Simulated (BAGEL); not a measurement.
# N2O (nitrous oxide) at HF/6-311G(d,p) (DC, density fitting with tzvpp-jkfit)

Aim: the energy difference between two shapes of N2O (nitrous oxide) at HF/6-311G** (DC, density fitting with tzvpp-jkfit), from 2 runs. 

The results are computed with BAGEL 1.2.2.

6 further runs of the same task are left out: 2 that didn't finish, 4 set aside as unsound or not needed.

**Experimental background.**

From NIST CCCBDB, for the gas: dipole moment 0.17 D.

How close the calculation comes is told below.

### 1 The structure to begin with

The species is N2O (3 atoms), meant as a singlet with charge 0. As SMILES, `N#[N+][O-]`. The shape is that of a PBE0-D4/def2-TZVP optimisation.

Bond lengths: N1–N2 1.118 Å, N2–O3 1.174 Å. Angles: N1–N2–O3 180.0°.

### 2 A single-point energy at HF/6-311G(d,p) (DC, density fitting with tzvpp-jkfit)

The input, calc.json:

```json
{ "bagel": [

{
  "title": "molecule",
  "basis": "6-311gss.json",
  "df_basis": "tzvpp-jkfit",
  "angstrom": false,
  "geometry": [
    { "atom": "N", "xyz": [ -0.96697286,  1.89218277, -0.31728502 ] },
    { "atom": "N", "xyz": [ -0.01587370,  0.03118048, -0.00529123 ] },
    { "atom": "O", "xyz": [  0.98284656, -1.92336325,  0.32257625 ] }
  ]
},
{
  "title": "hf"
},
{
  "title": "dhf",
  "gaunt": false,
  "breit": false
}

]}
```

The basis set 6-311G** is read from a file made from the Basis Set Exchange's data (not shown).

Command:

```console
$ BAGEL_NUM_THREADS=1 BAGEL calc.json > calc.out
```

Output:

```text
* using 1 threads per process

  ===============================================================
  ===============================================================

  *** Geometry ***

  { "atom" : "N", "xyz" : [     -0.966973,      1.892183,     -0.317285 ] },
  { "atom" : "N", "xyz" : [     -0.015874,      0.031180,     -0.005291 ] },
  { "atom" : "O", "xyz" : [      0.982847,     -1.923363,      0.322576 ] },

  Number of auxiliary basis functions:      231

  Since a DF basis is specified, we compute 2- and 3-index integrals:
    o Being stored without compression. Storage requirement is 0.005 GB

  Number of basis functions:       54
  Number of electrons      :       22

    * METHOD: MOLECULE                             0.04

  *** RHF ***

  === Nuclear Repulsion ===
    61.3478616975

      * DIIS with orbital gradients will be used.

  === RHF iteration (6-311gss.json) ===
      0       -183.63477311          0.03070624           0.01
      1       -183.67631542          0.02329663           0.01
      2       -183.72353508          0.00278785           0.01
      3       -183.72441618          0.00163209           0.01
      4       -183.72476867          0.00053982           0.01
      5       -183.72480423          0.00014758           0.01
      6       -183.72480857          0.00004330           0.01
      7       -183.72480889          0.00000971           0.01
      8       -183.72480889          0.00000713           0.01
      9       -183.72480890          0.00000127           0.01
     10       -183.72480890          0.00000080           0.01
     11       -183.72480890          0.00000017           0.01
     12       -183.72480890          0.00000003           0.01
     13       -183.72480890          0.00000001           0.01
    * SCF iteration converged.

    * Permanent dipole moment:
           (    0.112600,    -0.220414,     0.037000) a.u.

    * METHOD: HF                                   0.16

  *** Geometry (Relativistic) ***

  *** Dirac HF ***

  === Nuclear Repulsion ===
    61.3478616975

      * DIIS with orbital gradients will be used.

  === Dirac RHF iteration (6-311gss.json, RKB) ===
imaginary part of energy is nonzero!! Perhaps Fock is not Hermite for some reasons 1.642456014e-12
      0       -183.84207348          0.00010259           0.76
imaginary part of energy is nonzero!! Perhaps Fock is not Hermite for some reasons -2.11822572e-12
      1       -183.84207744          0.00001285           0.76
      2       -183.84207778          0.00001282           0.69
imaginary part of energy is nonzero!! Perhaps Fock is not Hermite for some reasons -4.026650927e-12
      3       -183.84207835          0.00000264           0.69
      4       -183.84207844          0.00000158           0.71
      5       -183.84207847          0.00000062           0.72
      6       -183.84207847          0.00000040           0.68
      7       -183.84207848          0.00000026           0.69
      8       -183.84207848          0.00000010           0.73
imaginary part of energy is nonzero!! Perhaps Fock is not Hermite for some reasons 1.226734683e-12
      9       -183.84207848          0.00000004           0.72
     10       -183.84207848          0.00000002           0.69
imaginary part of energy is nonzero!! Perhaps Fock is not Hermite for some reasons 1.078072317e-12
     11       -183.84207848          0.00000001           0.72
    * SCF iteration converged.

    * Permanent dipole moment: Dirac Hartree-Fock
           (    0.112207,    -0.219644,     0.036871) a.u.

    * METHOD: DHF                                  9.65

  ===============================================================
```

It took 11 s on 1 thread of Intel Xeon Platinum 8488C (Sapphire Rapids), shared host; peak memory 0.18 GiB.

### 3 The distorted shape at the same level

The input, job.json:

```json
{ "bagel" : [

{
  "title" : "molecule",
  "basis" : "6-311gss.json",
  "df_basis" : "tzvpp-jkfit",
  "geometry" : [
    { "atom" : "N", "xyz" : [    -1.02353614,     1.93393438,    -0.50886923 ] },
    { "atom" : "N", "xyz" : [     0.14696022,     0.01204889,     0.34800629 ] },
    { "atom" : "O", "xyz" : [     0.73614092,    -1.76123609,     0.26555754 ] }
  ]
},

{ "title" : "hf" },

{ "title" : "dhf", "gaunt" : "false", "breit" : "false" }

]}
```

The basis set 6-311G** is read from a file made from the Basis Set Exchange's data (not shown).

Command:

```console
$ BAGEL_NUM_THREADS=1 BAGEL job.json > job.out
```

Output:

```text
* using 1 threads per process

  ===============================================================
  ===============================================================

  *** Geometry ***

  { "atom" : "N", "xyz" : [     -1.023536,      1.933934,     -0.508869 ] },
  { "atom" : "N", "xyz" : [      0.146960,      0.012049,      0.348006 ] },
  { "atom" : "O", "xyz" : [      0.736141,     -1.761236,      0.265558 ] },

  Number of auxiliary basis functions:      231

  Since a DF basis is specified, we compute 2- and 3-index integrals:
    o Being stored without compression. Storage requirement is 0.005 GB

  Number of basis functions:       54
  Number of electrons      :       22

    * METHOD: MOLECULE                             0.05

  *** RHF ***

  === Nuclear Repulsion ===
    63.7336677162

      * DIIS with orbital gradients will be used.

  === RHF iteration (6-311gss.json) ===
      0       -183.49699441          0.02938197           0.01
      1       -183.53763826          0.02216828           0.01
      2       -183.57669619          0.00407352           0.01
      3       -183.57820687          0.00210960           0.01
      4       -183.57887848          0.00044756           0.01
      5       -183.57897196          0.00031430           0.01
      6       -183.57905574          0.00021605           0.01
      7       -183.57912437          0.00011533           0.01
      8       -183.57914264          0.00006117           0.01
      9       -183.57914467          0.00003920           0.01
     10       -183.57914607          0.00001928           0.01
     11       -183.57914613          0.00000549           0.01
     12       -183.57914614          0.00000134           0.01
     13       -183.57914614          0.00000052           0.01
     14       -183.57914614          0.00000026           0.01
     15       -183.57914614          0.00000014           0.01
     16       -183.57914614          0.00000008           0.01
     17       -183.57914614          0.00000004           0.01
     18       -183.57914614          0.00000002           0.01
     19       -183.57914614          0.00000002           0.01
     20       -183.57914614          0.00000001           0.01
     21       -183.57914614          0.00000001           0.01
    * SCF iteration converged.

    * Permanent dipole moment:
           (   -0.359024,     0.632284,    -0.235550) a.u.

    * METHOD: HF                                   0.20

  *** Geometry (Relativistic) ***

  *** Dirac HF ***

  === Nuclear Repulsion ===
    63.7336677162

      * DIIS with orbital gradients will be used.

  === Dirac RHF iteration (6-311gss.json, RKB) ===
      0       -183.69664967          0.00010277           0.77
imaginary part of energy is nonzero!! Perhaps Fock is not Hermite for some reasons 5.061155949e-12
      1       -183.69665343          0.00001453           0.78
      2       -183.69665357          0.00001531           0.68
imaginary part of energy is nonzero!! Perhaps Fock is not Hermite for some reasons -1.297998723e-12
      3       -183.69665442          0.00000308           0.70
      4       -183.69665452          0.00000186           0.68
imaginary part of energy is nonzero!! Perhaps Fock is not Hermite for some reasons 1.50444528e-12
      5       -183.69665458          0.00000089           0.77
      6       -183.69665460          0.00000068           0.70
      7       -183.69665462          0.00000055           0.72
imaginary part of energy is nonzero!! Perhaps Fock is not Hermite for some reasons 3.228105475e-12
      8       -183.69665464          0.00000039           0.70
      9       -183.69665465          0.00000027           0.70
imaginary part of energy is nonzero!! Perhaps Fock is not Hermite for some reasons -1.255199893e-12
     10       -183.69665466          0.00000019           0.71
     11       -183.69665466          0.00000008           0.68
imaginary part of energy is nonzero!! Perhaps Fock is not Hermite for some reasons -3.586068068e-12
     12       -183.69665466          0.00000003           0.69
imaginary part of energy is nonzero!! Perhaps Fock is not Hermite for some reasons 1.159529278e-12
     13       -183.69665466          0.00000001           0.68
     14       -183.69665466          0.00000001           0.68
    * SCF iteration converged.

    * Permanent dipole moment: Dirac Hartree-Fock
           (   -0.358518,     0.632381,    -0.234588) a.u.

    * METHOD: DHF                                 11.71

  ===============================================================
```

It took 14 s on 1 thread of Intel Xeon Platinum 8488C (Sapphire Rapids), shared host; peak memory 0.18 GiB.

### 4 Results

At HF/6-311G** (DC, density fitting with tzvpp-jkfit):

```
                              quantity          value
             first shape: total energy  -183.84208 Eh
            first shape: dipole moment         0.63 D
         distorted shape: total energy  -183.69665 Eh
        distorted shape: dipole moment         1.94 D
energy change with the atoms displaced       3.957 eV
```

With the atoms displaced the energy rises by 3.96 eV (91 kcal/mol). The first shape isn't relaxed at this level, so the change isn't measured from a minimum. Experiment gives 0.17 D for the dipole moment (NIST CCCBDB), so the computed value is 0.46 D (273 %) too high.
